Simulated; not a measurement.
MgS (rock salt, Fm-3m), r²SCAN (plane waves, PAW), all energies at zero smearing, with the estimated change up to a 700 eV cutoff added, with one set of potentials and settings (totals compare only within such a set). Cell of 2 atoms (1 Mg, 1 S): -2835.572 eV.

```
element                reference phase  E (eV/atom)
-------  -----------------------------  -----------
Mg       P6_3/mmc, 2 atoms in the cell   -1926.4080
S           P2/c, 32 atoms in the cell    -905.8150
```

Formation energy per atom, worked out: (-2835.572 − 1×(-1926.4080) − 1×(-905.8150))/2 = -1.675 eV/atom (-162 kJ per mol of atoms), at 0 K, without zero-point energy or fitted corrections.

Measured, for comparison: ΔH_f (eV/atom) -1.79 [room temperature; 298 K; as given in Yubo Zhang, Daniil A. Kitchaev, Julia Yang et al., npj Computational Materials (2018), doi:10.1038/s41524-018-0065-z] against -1.67. The calculation is for a static lattice.

The cell was relaxed with r²SCAN under the symmetry of its start. The references are the lowest solids computed at this level, not always the standard phases.

Potentials: the earlier of the program's two PAW sets. The files were generated under PBE; for other functionals the program regenerates the frozen cores, and for LDA and PBEsol the local potential too.
